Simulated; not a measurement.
C₄H₈O, SMILES `CC(C)C=O`: measurement beside calculation (PBE0-D4/def2-TZVP geometry).

Z-matrix (Å, degrees):
```
C
C 1 1.527
H 1 1.093 2 110.7
H 1 1.091 2 110.5 3 119.5
H 1 1.093 2 111.7 3 -120.5
C 2 1.515 1 113.1 3 -58.1
C 2 1.505 1 109.1 3 67.8
H 2 1.101 1 107.4 3 -179.3
H 6 1.092 2 110.6 1 60.5
H 6 1.092 2 110.6 1 -59.4
H 6 1.091 2 111.3 1 179.7
O 7 1.200 2 125.4 1 -126.5
H 7 1.114 2 114.3 1 53.1
```

Measured: 9.7398 ± 0.0004 eV (ionisation energy: adiabatic ionisation energy, gauche conformer, VUV-MATI). Source: Conformational Structures of Neutral and Cationic Pivaldehyde Revealed by IR-Resonant VUV-MATI Mass Spectroscopy, 2022 (pmc:9735833).

```json
{"level": "PBE-D4/def2-TZVPP", "vertical IE (eV)": "9.47", "minus measured (eV)": "-0.27"}
{"level": "r2SCAN-D4/def2-TZVPP", "vertical IE (eV)": "9.49", "minus measured (eV)": "-0.25"}
{"level": "PBE0-D4/def2-TZVPP", "vertical IE (eV)": "9.67", "minus measured (eV)": "-0.07"}
{"level": "B3LYP-D4/def2-TZVPP", "vertical IE (eV)": "9.78", "minus measured (eV)": "0.04"}
{"level": "ωB97X-V/def2-TZVPP", "vertical IE (eV)": "9.80", "minus measured (eV)": "0.06"}
{"level": "ωB97M-V/def2-TZVPP", "vertical IE (eV)": "9.80", "minus measured (eV)": "0.06"}
{"level": "B2PLYP/def2-TZVPP", "vertical IE (eV)": "9.82", "minus measured (eV)": "0.08"}
{"level": "HF/def2-TZVPP", "vertical IE (eV)": "8.57", "minus measured (eV)": "-1.17"}
{"level": "MP2/def2-TZVPP", "vertical IE (eV)": "10.36", "minus measured (eV)": "0.62"}
{"level": "CCSD/def2-TZVPP", "vertical IE (eV)": "9.82", "minus measured (eV)": "0.08"}
{"level": "CCSD(T)/def2-TZVPP", "vertical IE (eV)": "9.86", "minus measured (eV)": "0.12"}
{"level": "HF/def2-QZVPP", "vertical IE (eV)": "8.57", "minus measured (eV)": "-1.17"}
{"level": "MP2/def2-QZVPP", "vertical IE (eV)": "10.45", "minus measured (eV)": "0.71"}
{"level": "HF/CBS(def2)", "vertical IE (eV)": "8.57", "minus measured (eV)": "-1.17"}
{"level": "MP2/CBS(def2)", "vertical IE (eV)": "10.52", "minus measured (eV)": "0.78"}
{"level": "CCSD/CBS(def2)", "vertical IE (eV)": "9.98", "minus measured (eV)": "0.24"}
{"level": "CCSD(T)/CBS(def2)", "vertical IE (eV)": "10.02", "minus measured (eV)": "0.28"}
{"level": "−ε(HOMO), LDA (SPW92)", "vertical IE (eV)": "5.91", "minus measured (eV)": "-3.83"}
{"level": "−ε(HOMO), PBE", "vertical IE (eV)": "5.77", "minus measured (eV)": "-3.97"}
{"level": "−ε(HOMO), revPBE", "vertical IE (eV)": "5.70", "minus measured (eV)": "-4.04"}
{"level": "−ε(HOMO), BLYP", "vertical IE (eV)": "5.71", "minus measured (eV)": "-4.03"}
{"level": "−ε(HOMO), r2SCAN", "vertical IE (eV)": "6.06", "minus measured (eV)": "-3.68"}
{"level": "−ε(HOMO), B97M-V", "vertical IE (eV)": "6.25", "minus measured (eV)": "-3.49"}
{"level": "−ε(HOMO), PBE0", "vertical IE (eV)": "7.34", "minus measured (eV)": "-2.40"}
{"level": "−ε(HOMO), B3LYP", "vertical IE (eV)": "7.13", "minus measured (eV)": "-2.61"}
{"level": "−ε(HOMO), r2SCANh", "vertical IE (eV)": "6.65", "minus measured (eV)": "-3.09"}
{"level": "−ε(HOMO), r2SCAN0", "vertical IE (eV)": "7.55", "minus measured (eV)": "-2.19"}
{"level": "−ε(HOMO), HSE06", "vertical IE (eV)": "6.93", "minus measured (eV)": "-2.81"}
{"level": "−ε(HOMO), BHLYP", "vertical IE (eV)": "8.90", "minus measured (eV)": "-0.84"}
{"level": "−ε(HOMO), CAM-B3LYP", "vertical IE (eV)": "8.82", "minus measured (eV)": "-0.92"}
{"level": "−ε(HOMO), LC-ωPBE", "vertical IE (eV)": "10.09", "minus measured (eV)": "0.35"}
{"level": "−ε(HOMO), ωB97X-V", "vertical IE (eV)": "9.80", "minus measured (eV)": "0.06"}
{"level": "−ε(HOMO), ωB97M-V", "vertical IE (eV)": "9.75", "minus measured (eV)": "0.01"}
```

Computed values are vertical and leave out zero-point energy and spin–orbit coupling, so an adiabatic measurement lies lower by the cation's relaxation.

B3LYP here is the variant with VWN-RPA as its local correlation; programs differ in this.

Wall-clock times of runs on this molecule (13 atoms): LC-wPBE/def2-TZVPP single point, 2 s; PBE0-D4/def2-TZVPP single point, 2.1 s; B3LYP-D4/def2-TZVPP single point, 3.4 s; wB97M-V/def2-TZVPP single point, 7.5 s; PBE0-D4/def2-TZVP relaxation, 29 s; PBE0-D4/def2-TZVP vibrational analysis, 2.2 min. They ran on 4 threads of Intel Xeon Platinum 8375C. The hosts were shared with other jobs. The program was a development build.
